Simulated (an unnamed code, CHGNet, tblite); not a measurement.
**Tetradymite Bi2Te3: properties by level of theory**

Reference values: lattice constant a 4.386 Å (measured, temperature not stated, no zero-point or thermal correction; as tabulated in Luo et al. (2012), arXiv:1308.1523); lattice parameter c 30.497 Å (measured, temperature not stated, not corrected to a static lattice; as tabulated in Luo et al. (2012), arXiv:1308.1523).

```tsv
level (code)	lattice parameter a (Å)	c axis length (Å)
GFN2-xTB (tblite)	4.274	33.234
CHGNet 0.3.0	4.427	37.626
r²SCAN+rVV10 (unnamed code)	4.394	31.391
```

Differences from the reference values (errors of the level alone only where the reference is corrected to a static lattice):

```
level         lattice constant a (%)  lattice parameter c (%)
------------  ----------------------  -----------------------
GFN2-xTB                       -2.55                    +8.97
CHGNet 0.3.0                   +0.93                      +23
r²SCAN+rVV10                   +0.18                    +2.93
```

Nearest: lattice constant a, not ranked (reference at room or unstated temperature); lattice parameter c, not ranked (reference at room or unstated temperature). Values with a doubt, or to which a potential was fitted, aren't ranked.

Machine-learned potentials (CHGNet 0.3.0) are trained on DFT data: a solid inside that data is no test of them.

Caveats: the cell has another shape than the first-principles one, perhaps another minimum in the same group (CHGNet 0.3.0); the cell moved over 20 % in volume from its start (CHGNet 0.3.0); the method was fitted mainly to molecules (GFN2-xTB); the run uses a supercell at the zone centre in place of a k mesh (GFN2-xTB). The unnamed code's density-functional and Hartree–Fock values are scalar-relativistic unless marked +SOC, with PAW data made under PBE.

Differences are worked out from the printed values.

The computed numbers hold no vibrational or temperature effects.

The unnamed code is a first-principles code.
